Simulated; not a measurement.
# C2H (doublet): from Hartree-Fock to the top rungs at distance C1–H3 = 1.168 Å, 6-31G, part 2 of 2

Gaussian basis; 6-31G, core rule «outside noble gas», up to 2 orbitals frozen.

## Step 13: CASSCF and MRCISD+Q(relaxed), 9 electrons in 9 orbitals

in.yaml reads:

```yaml
crystal:
  periodic: [false, false, false]
  atoms:
    - {symbol: C, position_ang: [0.000000, 0.000000, 0.010739]}
    - {symbol: C, position_ang: [0.000000, 0.000000, -1.189477]}
    - {symbol: H, position_ang: [0.000000, 0.000000, 1.178739]}
basis:
  gaussian: {orbitals: 6-31G}
magnetization: {spin_polarized: false, initial_magnetization: 1}
correlation: {method: fic_mrcisd_q_relaxed, electrons: outside_noble_gas, active_space: {window: {electrons: 9, orbitals: 9}, shells: [{species: C, l: s, shell: 2}, {species: C, l: p, shell: 2}, {species: H, l: s, shell: 1}]}}
```

Run with:

```
> dft run in.yaml --threads 1 --pin off --events-out ev --progress --plain --max-ram 2393MiB
```

Log, shortened:

```text
Functional definition: HF
  name "HF"
  cite "Fock, Z. Phys. 61, 126 (1930) doi:10.1007/BF01340294"
  parent pbe
[...]
444 factors; integrals over basis functions are off by at most 6.6e-8 eV
[...]
mean field -2070.75146968 eV, -76.0987129051 hartree, gradient 2.7e-6 eV, S^2 0.750000; 6 other end points of the search recorded, 0 dependent functions left out
reference -2070.75146968 eV, -76.0987129051 hartree; 7, 6 occupied and 13, 14 virtual orbitals, 444 factors
state -2074.84174282 eV, -76.2490276705 hartree
contracted CI cycle   1: correlation -0.00000000 eV, -0.0000000000 hartree, residual 8.58e0 eV
contracted CI cycle   2: correlation -1.17759863 eV, -0.0432759514 hartree, residual 1.89e0 eV
contracted CI cycle   3: correlation -1.22707420 eV, -0.0450941450 hartree, residual 6.13e-1 eV
contracted CI cycle   4: correlation -1.23182408 eV, -0.0452686999 hartree, residual 2.80e-1 eV
contracted CI cycle   5: correlation -1.23279990 eV, -0.0453045608 hartree, residual 1.18e-1 eV
contracted CI cycle   6: correlation -1.23299337 eV, -0.0453116707 hartree, residual 4.46e-2 eV
contracted CI cycle   7: correlation -1.23301964 eV, -0.0453126360 hartree, residual 2.45e-2 eV
contracted CI cycle   8: correlation -1.23302766 eV, -0.0453129307 hartree, residual 1.18e-2 eV
contracted CI cycle   9: correlation -1.23302982 eV, -0.0453130102 hartree, residual 5.68e-3 eV
contracted CI cycle  10: correlation -1.23303030 eV, -0.0453130277 hartree, residual 2.39e-3 eV
contracted CI cycle  11: correlation -1.23303037 eV, -0.0453130304 hartree, residual 1.17e-3 eV
state -2074.84174282 eV, -76.2490276705 hartree; corrected -2076.10278774 eV, -76.2953702163 hartree
Total energy: -2076.10278774 eV, -76.2953702163 hartree
Checks for a lower state left out: starts, orbital_swaps
```

Run time: 5 s. Hardware: 1 thread of Arm Neoverse V2, shared host; peak memory 0.32 GiB.

From the report: 4,076 determinants; active occupations 1.98, 1.97, 1.91, 1.91, 1.00, 0.09, 0.09, 0.03, 0.01.

## Step 14: CASSCF and NEVPT2, 9 electrons in 9 orbitals

in.yaml reads:

```yaml
crystal:
  periodic: [false, false, false]
  atoms:
    - {symbol: C, position_ang: [0.000000, 0.000000, 0.010739]}
    - {symbol: C, position_ang: [0.000000, 0.000000, -1.189477]}
    - {symbol: H, position_ang: [0.000000, 0.000000, 1.178739]}
basis:
  gaussian: {orbitals: 6-31G}
magnetization: {spin_polarized: false, initial_magnetization: 1}
correlation: {method: sc_nevpt2, electrons: outside_noble_gas, active_space: {window: {electrons: 9, orbitals: 9}, shells: [{species: C, l: s, shell: 2}, {species: C, l: p, shell: 2}, {species: H, l: s, shell: 1}]}}
```

Launched as before.

Log:

```text
Functional definition: HF
  name "HF"
  cite "Fock, Z. Phys. 61, 126 (1930) doi:10.1007/BF01340294"
  parent pbe
  exchange = exact_x
  correlation = 0
444 factors; integrals over basis functions are off by at most 6.6e-8 eV
mean field evaluation 1: about -2069.3479 eV, gradient 1.3e1 eV
mean field evaluation 2: about -2069.3584 eV, gradient 1.3e1 eV
mean field evaluation 4: about -2070.7280 eV, gradient 2.3e0 eV
mean field evaluation 8: about -2070.7515 eV, gradient 4.3e-2 eV
mean field evaluation 16: about -2070.3096 eV, gradient 6.0e-2 eV
mean field -2070.75146968 eV, -76.0987129051 hartree, gradient 2.7e-6 eV, S^2 0.750000; 6 other end points of the search recorded, 0 dependent functions left out
reference -2070.75146968 eV, -76.0987129051 hartree; 7, 6 occupied and 13, 14 virtual orbitals, 444 factors
state -2074.84174282 eV, -76.2490276705 hartree
state -2074.84174282 eV, -76.2490276705 hartree; corrected -2075.77232055 eV, -76.2832257711 hartree
Total energy: -2075.77232055 eV, -76.2832257711 hartree
Checks for a lower state left out: starts, orbital_swaps
```

It took 2.1 s on 1 thread of Arm Neoverse V2, shared host.

From the report: 4,076 determinants; active occupations 1.98, 1.97, 1.91, 1.91, 1.00, 0.09, 0.09, 0.03, 0.01.

## Step 15: Full CI

in.yaml reads:

```yaml
crystal:
  periodic: [false, false, false]
  atoms:
    - {symbol: C, position_ang: [0.000000, 0.000000, 0.010739]}
    - {symbol: C, position_ang: [0.000000, 0.000000, -1.189477]}
    - {symbol: H, position_ang: [0.000000, 0.000000, 1.178739]}
basis:
  gaussian: {orbitals: 6-31G}
magnetization: {spin_polarized: false, initial_magnetization: 1}
correlation: {method: fci, electrons: outside_noble_gas}
```

Launched as before.

Log, shortened:

```text
Functional definition: HF
  name "HF"
  cite "Fock, Z. Phys. 61, 126 (1930) doi:10.1007/BF01340294"
  parent pbe
[...]
444 factors; integrals over basis functions are off by at most 6.6e-8 eV
[...]
mean field -2070.75146968 eV, -76.0987129051 hartree, gradient 2.7e-6 eV, S^2 0.750000; 6 other end points of the search recorded, 0 dependent functions left out
[...]
determinant -2070.75146968 eV, -76.0987129051 hartree, with singles and doubles -2075.89961365 eV, -76.2879037064 hartree
determinant -2070.30956717 eV, -76.0824732872 hartree, with singles and doubles -2074.55457818 eV, -76.2384745644 hartree
2 core orbitals not correlated: weight in the atoms' cores, before any rotation towards them, 1.000 or more for the frozen orbitals, at most 0.000 for the correlated occupied ones
reference -2070.75146968 eV, -76.0987129051 hartree; 5, 4 occupied and 13, 14 virtual orbitals, 444 factors
state -2076.10495971 eV, -76.2954500348 hartree
Total energy: -2076.10495971 eV, -76.2954500348 hartree
```

Wall time 59 s (1 thread of Arm Neoverse V2, shared host); peak memory 0.76 GiB.

From the report: 6,551,776 determinants, symmetry A1.

## Step 16: How many determinants matter

Natural occupations of the FCI state about the gap (report; correlated orbitals 1 to 10): 1.975, 1.963, 1.899, 1.899, 0.999, 0.092, 0.092, 0.033, 0.014, 0.007. The count of effectively unpaired electrons, Σ n²(2 − n)², is 1.15; a single determinant of this spin has 1.

## Step 17: Misses and costs

The yardstick is full CI for this spin, exact in this basis with these frozen cores. Rows without a time come out of other runs: HF, MP2 and CCSD of CCSD(T), CCSDT of CCSDT(Q), CASSCF and MRCISD of the multireference runs.

Differences are taken before rounding.

```tsv
method	energy from the lowest RHF (kcal/mol)	from FCI (kcal/mol)	time
RHF	0.00	+123.46	
UHF	-12.45	+111.01	
RMP2	-106.56	+16.90	
UMP2	-94.07	+29.38	
CISD	-109.57	+13.88	0.48 s
RCCSD	-118.82	+4.64	
UCCSD	-118.81	+4.65	
RCCSD(T)	-122.56	+0.89	0.48 s
UCCSD(T)	-122.06	+1.40	0.51 s
BCCD(T)	-122.50	+0.95	0.6 s
RCCSDT	-122.80	+0.66	
UCCSDT	-122.77	+0.69	
RCCSDT(Q)	-123.44	+0.01	3.1 s
UCCSDT(Q)	-123.30	+0.16	2.8 s
RCCSDTQ	-123.39	+0.07	30 s
CASSCF pair	-20.04	+103.41	
NEVPT2 pair	-108.65	+14.81	0.27 s
MRCISD pair	-113.47	+9.99	
MRCISD+Q pair	-122.28	+1.18	0.57 s
CASSCF valence	-94.33	+29.13	
NEVPT2 valence	-115.79	+7.67	2.1 s
MRCISD valence	-122.54	+0.91	
MRCISD+Q valence	-123.17	+0.28	4.2 s
MRCISD+Q(relaxed) valence	-123.41	+0.05	5 s
FCI	-123.46	0	59 s
```

Among the levels timed on like hardware and quicker than the yardstick, those that no quicker one beats, quickest first: NEVPT2 pair (0.27 s, +14.81 kcal/mol); RCCSD(T) (0.48 s, +0.89 kcal/mol); UCCSDT(Q) (2.8 s, +0.16 kcal/mol); RCCSDT(Q) (3.1 s, +0.01 kcal/mol).

## Step 18: Outcome

The summary covers parts 1 to 2.

| quantity | value |
| --- | --- |
| FCI below the RHF energy | -5.3537 eV |
| RMP2 from FCI | +16.90 kcal/mol |
| UMP2 from FCI | +29.38 kcal/mol |
| RCCSD from FCI | +4.64 kcal/mol |
| RCCSD(T) from FCI | +0.89 kcal/mol |
| UCCSD(T) from FCI | +1.40 kcal/mol |
| RCCSDT(Q) from FCI | +0.01 kcal/mol |
| UCCSDT(Q) from FCI | +0.16 kcal/mol |
| NEVPT2 pair from FCI | +14.81 kcal/mol |
| MRCISD+Q pair from FCI | +1.18 kcal/mol |
| NEVPT2 valence from FCI | +7.67 kcal/mol |
| levels within 1 kcal/mol (43 meV) | RCCSD(T), BCCD(T), RCCSDT, UCCSDT, RCCSDT(Q), UCCSDT(Q), RCCSDTQ, MRCISD valence, MRCISD+Q valence, MRCISD+Q(relaxed) valence |
| T1 diagnostic | 0.030 |
| effectively unpaired electrons | 1.15 |

In words: RCCSD(T) lands +0.89 kcal/mol from the yardstick (0.7 % of the correlation energy). CCSD(T) misses by +0.89 kcal/mol on the restricted determinant and by +1.40 kcal/mol on the unrestricted one; the two need not hold the same state or core. One determinant dominates. Of the multireference levels listed MRCISD+Q(relaxed) valence comes nearest in total energy (+0.05 kcal/mol), which doesn't show that its space is the better one. These misses are within one basis, not against nature; the frozen cores of restricted and unrestricted runs differ, which can shift their rows.

For cost: RCCSDT(Q) gets within 0.01 kcal/mol in 3.1 s, where FCI took 59 s; the quickest level in the cost chart, NEVPT2 pair, takes 0.27 s and misses by 14.81 kcal/mol.
